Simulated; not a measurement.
We consider antifluorite Mg₂Ge, described by r²SCAN+rVV10 (PAW).

Numerical settings: plane-wave cutoff 560 eV, 10×10×10 k mesh, Fermi–Dirac smearing 0.01 eV, scalar-relativistic PAW data made under PBE.

The cell is scaled about its equilibrium volume:

```
V (Å³/atom)  P (GPa)  direct gap at Γ (eV)  smallest gap on the k mesh (eV)
-----------  -------  --------------------  -------------------------------
20.084          3.97                 2.066                            0.349
20.511          2.52                 1.935                            0.367
20.939          1.20                 1.807                            0.384
21.366          0.01                 1.684                            0.400
21.793         -1.07                 1.565                            0.415
22.221         -2.05                 1.449                            0.429
22.648         -2.93                 1.337                            0.443
```

The fundamental gap (0.40 eV at the equilibrium volume, with added k points) lies elsewhere than Γ–Γ.

Measured, for comparison: band gap 0.74 eV (temperature not stated, no zero-point or thermal correction, indirect, Γ–X; as tabulated in Ryu et al. (2019), arXiv:1905.06140).

Spin–orbit coupling is not included.

The program is an electronic-structure code.
